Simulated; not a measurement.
**BH3 (singlet): correlated methods under varied settings at scale of all distances = 1.122**

Aim: run BH3 (singlet) at one geometry under a spread of methods and options, and see what each costs and gives.

Method: the settings change from run to run; program: unnamed code, Gaussian basis.

14 further runs of the same task are left out: 4 for a known fault of the program, 8 that didn't finish, 2 set aside as unsound or not needed.

**1. The system**

The geometry derives from a PBE0/def2-TZVP stationary point (not a proven minimum). All distances are scaled together.

4 atoms, charge 0, spin multiplicity 1.

Atoms are counted from 1 here; the program's logs count them from 0.

Bond lengths: B1–H2 1.339 Å, B1–H3 1.339 Å, B1–H4 1.339 Å. Angles: H2–B1–H3 120.0°, H2–B1–H4 120.0°, H3–B1–H4 120.0°.

**2. BCCD(T) on RHF/6-31G**

Contents of in.yaml:

```yaml
crystal:
  periodic: [false, false, false]
  atoms:
    - {symbol: B, position_ang: [0.000000, 0.000000, 0.000000]}
    - {symbol: H, position_ang: [1.338969, 0.016331, -0.000289]}
    - {symbol: H, position_ang: [-0.683628, 1.151411, -0.003183]}
    - {symbol: H, position_ang: [-0.655340, -1.167742, 0.003473]}
basis:
  gaussian: {orbitals: 6-31G}
magnetization: {spin_polarized: false}
correlation: {method: bccd_t, electrons: all}
scf: {lower_state_search: off}
output: {forces: true}
```

Launch:

```console
$ dft run in.yaml --threads 1 --pin off --events-out ev --progress --plain --max-ram 2393MiB
```

The log of the run, cut to the lines that bear on the results:

```text
Functional definition: HF
  name "HF"
  cite "Fock, Z. Phys. 61, 126 (1930) doi:10.1007/BF01340294"
  parent pbe
[...]
222 factors; integrals over basis functions are off by at most 3.2e-4 eV
[...]
mean field -717.01593589 eV, -26.3498496331 hartree, gradient 1.7e-6 eV, S^2 0.000000; 0 other end points of the search recorded, 0 dependent functions left out
reference -717.01593589 eV, -26.3498496331 hartree; 4, 4 occupied and 11, 11 virtual orbitals, 222 factors
second order -1.64903439 eV of doubles, -0.00000000 eV of singles
cycle   1  -2.02299978 eV  change   -3.7e-1 eV  update   4.7e-2
[...]
cycle   7  -2.19119024 eV  change   -8.4e-6 eV  update   3.2e-6
perturbative correction -0.03216595 eV, -0.0011820770 hartree
[...]
Total energy: -719.23929208 eV, -26.4315564661 hartree
Atom 0 at     0.000000     0.000000     0.000000 Å, force     0.000006     0.000000    -0.000000 eV/Å
Atom 1 at     1.338969     0.016331    -0.000289 Å, force    -2.296045    -0.028004     0.000496 eV/Å
Atom 2 at    -0.683628     1.151411    -0.003183 Å, force     1.172273    -1.974423     0.005459 eV/Å
Atom 3 at    -0.655340    -1.167742     0.003473 Å, force     1.123766     2.002427    -0.005955 eV/Å
Dipole moment:    -0.000000    -0.000000     0.000000 e Å
Checks for a lower state left out: starts, cluster_reference, orbital_swaps, neighbouring_geometries, increment
```

Wall time 0.18 s (1 thread of Arm Neoverse V2, shared host).

From the report: correlation -2.2234 eV; largest double amplitude 0.06.

**3. CCSD on RHF/cc-pVDZ**

in.yaml, as its differences from that of step 2:

```diff
@@ -8,6 +8,5 @@
 basis:
-  gaussian: {orbitals: 6-31G}
+  gaussian: {orbitals: cc-pVDZ}
 magnetization: {spin_polarized: false}
-correlation: {method: bccd_t, electrons: all}
-scf: {lower_state_search: off}
-output: {forces: true}
+correlation: {method: ccsd, electrons: outside_noble_gas}
+accuracy: high
```

The command is unchanged.

The log of the run, cut to the lines that bear on the results:

```text
Functional definition: HF
  name "HF"
  cite "Fock, Z. Phys. 61, 126 (1930) doi:10.1007/BF01340294"
  parent pbe
[...]
606 factors; integrals over basis functions are off by at most 3.0e-9 eV
[...]
mean field -717.50409862 eV, -26.3677892824 hartree, gradient 2.0e-8 eV, S^2 0.000000; 0 other end points of the search recorded, 0 dependent functions left out
1 core orbitals not correlated: weight in the atoms' cores, before any rotation towards them, 1.000 or more for the frozen orbitals, at most 0.000 for the correlated occupied ones
reference -717.50409862 eV, -26.3677892824 hartree; 3, 3 occupied and 25, 25 virtual orbitals, 606 factors
second order -2.57530669 eV of doubles, -0.00000000 eV of singles
cycle   1  -3.08629750 eV  change   -5.1e-1 eV  update   4.9e-2
[...]
cycle  18  -3.27403108 eV  change  -7.6e-12 eV  update  2.8e-10
Total energy: -720.77812970 eV, -26.4881077055 hartree
```

Run time: 0.21 s. Hardware: 1 thread of Arm Neoverse V2, shared host.

From the report: correlation -3.2740 eV; T1 0.007; largest double amplitude 0.05.

**4. MP2 on UHF/def2-TZVP**

in.yaml, as its differences from that of step 3:

```diff
@@ -8,5 +8,5 @@
 basis:
-  gaussian: {orbitals: cc-pVDZ}
-magnetization: {spin_polarized: false}
-correlation: {method: ccsd, electrons: outside_noble_gas}
-accuracy: high
+  gaussian: {orbitals: def2-TZVP}
+magnetization: {spin_polarized: true, initial_magnetization: 0}
+correlation: {method: mp2, electrons: all}
+output: {forces: true}
```

The command is unchanged.

The log of the run, cut to the lines that bear on the results:

```text
Functional definition: HF
  name "HF"
  cite "Fock, Z. Phys. 61, 126 (1930) doi:10.1007/BF01340294"
  parent pbe
[...]
346 factors; integrals over basis functions are off by at most 9.7e-4 eV
[...]
mean field -717.68094705 eV, -26.3742883426 hartree, gradient 3.0e-6 eV, S^2 0.000000; 0 other end points of the search recorded, 0 dependent functions left out
reference -717.68094705 eV, -26.3742883426 hartree; 4, 4 occupied and 45, 45 virtual orbitals, 346 factors
second order -3.33222582 eV of doubles, -0.00000000 eV of singles
[...]
Total energy: -721.01317287 eV, -26.4967453828 hartree
Atom 0 at     0.000000     0.000000     0.000000 Å, force     0.000006     0.000000    -0.000000 eV/Å
Atom 1 at     1.338969     0.016331    -0.000289 Å, force    -2.709527    -0.033048     0.000585 eV/Å
Atom 2 at    -0.683628     1.151411    -0.003183 Å, force     1.383382    -2.329986     0.006442 eV/Å
Atom 3 at    -0.655340    -1.167742     0.003473 Å, force     1.326139     2.363034    -0.007027 eV/Å
Dipole moment:    -0.000000    -0.000000     0.000000 e Å
```

Wall time 0.24 s (1 thread of Arm Neoverse V2, shared host).

From the report: ⟨S²⟩ of the determinant 0.000 (pure singlet: 0.00).

**5. CISD/def2-TZVP**

in.yaml, as its differences from that of step 4:

```diff
@@ -9,4 +9,3 @@
   gaussian: {orbitals: def2-TZVP}
-magnetization: {spin_polarized: true, initial_magnetization: 0}
-correlation: {method: mp2, electrons: all}
-output: {forces: true}
+hamiltonian: {pseudopotentials: {relativity: scalar}}
+correlation: {active_space: {ras: {orbitals: [4, 0, 45], electrons: 8, max_holes: 2, max_particles: 2}, fixed_orbitals: true}}
```

Launched as before.

The log of the run:

```text
Functional definition: HF
  name "HF"
  cite "Fock, Z. Phys. 61, 126 (1930) doi:10.1007/BF01340294"
  parent pbe
  exchange = exact_x
  correlation = 0
346 factors; integrals over basis functions are off by at most 9.7e-4 eV
mean field evaluation 1: about -717.3567 eV, gradient 9.4e0 eV
mean field evaluation 2: about -717.3568 eV, gradient 9.4e0 eV
mean field evaluation 4: about -717.8535 eV, gradient 2.7e-1 eV
mean field evaluation 8: about -717.8538 eV, gradient 3.6e-4 eV
mean field -717.85376173 eV, -26.3806391650 hartree, gradient 1.4e-6 eV, S^2 0.000000; 0 other end points of the search recorded, 0 dependent functions left out
reference -717.85376173 eV, -26.3806391650 hartree; 4, 4 occupied and 45, 45 virtual orbitals, 346 factors
state -721.74018885 eV, -26.5234627270 hartree
Total energy: -721.74018885 eV, -26.5234627270 hartree
Relativity: scalar
```

Wall time 0.69 s (1 thread of Arm Neoverse V2, shared host).

From the report: 13,311 determinants.

**6. CCSD(T) on UHF/cc-pVDZ**

Contents of in.yaml:

```yaml
crystal:
  periodic: [false, false, false]
  atoms:
    - {symbol: B, position_ang: [0.000000, 0.000000, 0.000000]}
    - {symbol: H, position_ang: [1.338969, 0.016331, -0.000289]}
    - {symbol: H, position_ang: [-0.683628, 1.151411, -0.003183]}
    - {symbol: H, position_ang: [-0.655340, -1.167742, 0.003473]}
basis:
  gaussian: {orbitals: cc-pVDZ, fitting: {mean_field: def2-universal-jkfit}}
magnetization: {spin_polarized: true, initial_magnetization: 0}
hamiltonian: {pseudopotentials: {relativity: none}}
correlation: {method: ccsd_t, electrons: all}
```

Launched as before.

The log of the run, cut to the lines that bear on the results:

```text
Functional definition: HF
  name "HF"
  cite "Fock, Z. Phys. 61, 126 (1930) doi:10.1007/BF01340294"
  parent pbe
[...]
129 factors; integrals over basis functions are off by at most 3.9e-1 eV
[...]
mean field -717.50580914 eV, -26.3678521428 hartree, gradient 1.9e-6 eV, S^2 0.000000; 0 other end points of the search recorded, 0 dependent functions left out
reference -717.50580914 eV, -26.3678521428 hartree; 4, 4 occupied and 25, 25 virtual orbitals, 129 factors
second order -2.60812275 eV of doubles, -0.00000000 eV of singles
cycle   1  -3.12203352 eV  change   -5.1e-1 eV  update   4.9e-2
[...]
cycle   8  -3.31052621 eV  change    4.6e-6 eV  update   2.1e-6
perturbative correction -0.05253849 eV, -0.0019307540 hartree
Total energy: -720.86887384 eV, -26.4914424912 hartree
```

It took 0.24 s on 1 thread of Arm Neoverse V2, shared host.

From the report: ⟨S²⟩ of the determinant 0.000 (pure singlet: 0.00); correlation -3.3631 eV; T1 0.006; largest double amplitude 0.05.

**7. CISD/def2-SVP**

Contents of in.yaml:

```yaml
crystal:
  periodic: [false, false, false]
  atoms:
    - {symbol: B, position_ang: [0.000000, 0.000000, 0.000000]}
    - {symbol: H, position_ang: [1.338969, 0.016331, -0.000289]}
    - {symbol: H, position_ang: [-0.683628, 1.151411, -0.003183]}
    - {symbol: H, position_ang: [-0.655340, -1.167742, 0.003473]}
basis:
  gaussian: {orbitals: def2-SVP}
correlation: {active_space: {ras: {orbitals: [3, 0, 25], electrons: 6, max_holes: 2, max_particles: 2}, fixed_orbitals: true}}
accuracy: high
scf: {lower_state_search: off}
output: {forces: true}
```

Launched as before.

The log of the run, cut to the lines that bear on the results:

```text
Functional definition: HF
  name "HF"
  cite "Fock, Z. Phys. 61, 126 (1930) doi:10.1007/BF01340294"
  parent pbe
[...]
620 factors; integrals over basis functions are off by at most 2.7e-9 eV
[...]
mean field -716.94477573 eV, -26.3472345453 hartree, gradient 6.1e-9 eV, S^2 0.000000; 0 other end points of the search recorded, 0 dependent functions left out
reference -716.94477573 eV, -26.3472345453 hartree; 4, 4 occupied and 25, 25 virtual orbitals, 620 factors
state -720.05922902 eV, -26.4616885929 hartree
[...]
Total energy: -720.05922902 eV, -26.4616885929 hartree
Atom 0 at     0.000000     0.000000     0.000000 Å, force     0.000006     0.000000    -0.000000 eV/Å
Atom 1 at     1.338969     0.016331    -0.000289 Å, force    -2.502329    -0.030520     0.000541 eV/Å
Atom 2 at    -0.683628     1.151411    -0.003183 Å, force     1.277594    -2.151811     0.005949 eV/Å
Atom 3 at    -0.655340    -1.167742     0.003473 Å, force     1.224729     2.182332    -0.006490 eV/Å
Dipole moment:    -0.000000    -0.000000     0.000000 e Å
Checks for a lower state left out: starts, cluster_reference, orbital_swaps, neighbouring_geometries, increment
```

Run time: 0.66 s. Hardware: 1 thread of Arm Neoverse V2, shared host.

From the report: 2,272 determinants.

**8. BCCD on RHF/def2-mTZVP**

Contents of in.yaml:

```yaml
crystal:
  periodic: [false, false, false]
  atoms:
    - {symbol: B, position_ang: [0.000000, 0.000000, 0.000000]}
    - {symbol: H, position_ang: [1.338969, 0.016331, -0.000289]}
    - {symbol: H, position_ang: [-0.683628, 1.151411, -0.003183]}
    - {symbol: H, position_ang: [-0.655340, -1.167742, 0.003473]}
basis:
  gaussian: {orbitals: def2-mTZVP}
magnetization: {spin_polarized: false}
correlation: {method: bccd, electrons: all}
output: {forces: true}
```

The command is unchanged.

The log of the run, cut to the lines that bear on the results:

```text
Functional definition: HF
  name "HF"
  cite "Fock, Z. Phys. 61, 126 (1930) doi:10.1007/BF01340294"
  parent pbe
[...]
284 factors; integrals over basis functions are off by at most 1.1e-3 eV
[...]
mean field -717.49488441 eV, -26.3674506666 hartree, gradient 1.8e-6 eV, S^2 0.000000; 0 other end points of the search recorded, 0 dependent functions left out
reference -717.49488441 eV, -26.3674506666 hartree; 4, 4 occupied and 24, 24 virtual orbitals, 284 factors
second order -2.49082428 eV of doubles, -0.00000000 eV of singles
cycle   1  -2.91172417 eV  change   -4.2e-1 eV  update   5.0e-2
[...]
cycle   8  -3.09061621 eV  change    1.6e-6 eV  update   1.6e-6
[...]
Total energy: -720.58550062 eV, -26.4810287173 hartree
Atom 0 at     0.000000     0.000000     0.000000 Å, force     0.000006     0.000000    -0.000000 eV/Å
Atom 1 at     1.338969     0.016331    -0.000289 Å, force    -2.584252    -0.031520     0.000558 eV/Å
Atom 2 at    -0.683628     1.151411    -0.003183 Å, force     1.319421    -2.222259     0.006144 eV/Å
Atom 3 at    -0.655340    -1.167742     0.003473 Å, force     1.264825     2.253779    -0.006702 eV/Å
Dipole moment:    -0.000000    -0.000000     0.000000 e Å
```

It took 0.27 s on 1 thread of Arm Neoverse V2, shared host.

From the report: correlation -3.0906 eV; largest double amplitude 0.04.

**9. MP2 on UHF/cc-pVDZ**

in.yaml, as its differences from that of step 8:

```diff
@@ -8,5 +8,4 @@
 basis:
-  gaussian: {orbitals: def2-mTZVP}
-magnetization: {spin_polarized: false}
-correlation: {method: bccd, electrons: all}
-output: {forces: true}
+  gaussian: {orbitals: cc-pVDZ}
+magnetization: {spin_polarized: true, initial_magnetization: 0}
+correlation: {method: mp2, electrons: all}
```

Same command.

The log of the run:

```text
Functional definition: HF
  name "HF"
  cite "Fock, Z. Phys. 61, 126 (1930) doi:10.1007/BF01340294"
  parent pbe
  exchange = exact_x
  correlation = 0
259 factors; integrals over basis functions are off by at most 1.4e-3 eV
mean field evaluation 1: about -717.0429 eV, gradient 6.6e0 eV
mean field evaluation 2: about -717.0426 eV, gradient 6.6e0 eV
mean field evaluation 4: about -717.5035 eV, gradient 2.4e-1 eV
mean field evaluation 8: about -717.5041 eV, gradient 5.6e-7 eV
mean field -717.50409838 eV, -26.3677892735 hartree, gradient 9.5e-7 eV, S^2 0.000000; 0 other end points of the search recorded, 0 dependent functions left out
reference -717.50409838 eV, -26.3677892735 hartree; 4, 4 occupied and 25, 25 virtual orbitals, 259 factors
second order -2.61695937 eV of doubles, -0.00000000 eV of singles
Total energy: -720.12105774 eV, -26.4639607564 hartree
```

It took 0.09 s on 1 thread of Arm Neoverse V2, shared host.

From the report: ⟨S²⟩ of the determinant 0.000 (pure singlet: 0.00).

**10. CCSD/aug-cc-pVDZ**

in.yaml, as its differences from that of step 9:

```diff
@@ -8,4 +8,6 @@
 basis:
-  gaussian: {orbitals: cc-pVDZ}
-magnetization: {spin_polarized: true, initial_magnetization: 0}
-correlation: {method: mp2, electrons: all}
+  gaussian: {orbitals: aug-cc-pVDZ}
+magnetization: {spin_polarized: false}
+hamiltonian: {xc: {name: r2SCAN}}
+correlation: {method: ccsd, electrons: outside_noble_gas}
+output: {forces: true}
```

The command is unchanged.

The log of the run, cut to the lines that bear on the results:

```text
Functional definition: r2SCAN
  name "r2SCAN"
  cite "Furness, Kaplan, Ning, Perdew & Sun, J. Phys. Chem. Lett. 11, 8208 (2020) doi:10.1021/acs.jpclett.0c02405"
  cite "Furness, Kaplan, Ning, Perdew & Sun, J. Phys. Chem. Lett. 11, 9248 (2020) doi:10.1021/acs.jpclett.0c03077"
  parent r2scan
[...]
479 factors; integrals over basis functions are off by at most 1.1e-3 eV
[...]
mean field -722.62109952 eV, -26.5558355971 hartree, gradient 1.4e-6 eV, S^2 0.000000; 0 other end points of the search recorded, 0 dependent functions left out
1 core orbitals not correlated: weight in the atoms' cores, before any rotation towards them, 1.000 or more for the frozen orbitals, at most 0.000 for the correlated occupied ones
reference -717.39563303 eV, -26.3638032455 hartree; 3, 3 occupied and 46, 46 virtual orbitals, 479 factors
second order -2.71811776 eV of doubles, -0.08318747 eV of singles
cycle   1  -3.28725461 eV  change   -4.9e-1 eV  update   4.7e-2
[...]
cycle   8  -3.46161685 eV  change   -2.8e-6 eV  update   4.6e-6
[...]
Total energy: -720.85724987 eV, -26.4910153182 hartree
Atom 0 at     0.000000     0.000000     0.000000 Å, force     0.000006     0.000000    -0.000000 eV/Å
Atom 1 at     1.338969     0.016331    -0.000289 Å, force    -2.364031    -0.028834     0.000511 eV/Å
Atom 2 at    -0.683628     1.151411    -0.003183 Å, force     1.206984    -2.032885     0.005620 eV/Å
Atom 3 at    -0.655340    -1.167742     0.003473 Å, force     1.157041     2.061719    -0.006131 eV/Å
Dipole moment:    -0.000000    -0.000000    -0.000000 e Å
```

Run time: 2 s. Hardware: 1 thread of Arm Neoverse V2, shared host.

From the report: correlation -3.4616 eV; T1 0.012; largest double amplitude 0.03. The orbitals are Kohn-Sham ones, so correlation energy and T1 don't compare with those on Hartree-Fock orbitals.

**11. All runs side by side**

Where basis and cores are those of an earlier FCI/cc-pVDZ run (-720.8439 eV), and the state is the same kind, the miss against it is given.

| level | correlated | functions | energy (eV) | from FCI (meV) | time |
| --- | --- | --- | --- | --- | --- |
| BCCD(T) on RHF/6-31G | all | 15 | -719.2393 |  | 0.18 s |
| CCSD on RHF/cc-pVDZ | outside noble gas | 29 | -720.7781 | 65.8 | 0.21 s |
| MP2 on UHF/def2-TZVP | all | 49 | -721.0132 |  | 0.24 s |
| CISD/def2-TZVP (relativity set) | all | 49 | -721.7402 |  | 0.69 s |
| CCSD(T) on UHF/cc-pVDZ | all | 29 | -720.8689 |  | 0.24 s |
| CISD/def2-SVP | outside noble gas | 29 | -720.0592 |  | 0.66 s |
| BCCD on RHF/def2-mTZVP | all | 28 | -720.5855 |  | 0.27 s |
| MP2 on UHF/cc-pVDZ | all | 29 | -720.1211 |  | 0.09 s |
| CCSD/aug-cc-pVDZ (on r2SCAN orbitals) | outside noble gas | 50 | -720.8572 |  | 2 s |

**12. What came out**

| quantity | value |
| --- | --- |
| runs | 9 |
| quickest | MP2 on UHF/cc-pVDZ, 0.09 s |
| slowest | CCSD/aug-cc-pVDZ (on r2SCAN orbitals), 2 s |

**Reading.** Total energies in different bases, with other cores or another treatment of relativity can't be set against each other. CCSD/aug-cc-pVDZ (on r2SCAN orbitals) took 22 times as long as MP2 on UHF/cc-pVDZ; the jobs differ in more than the method.
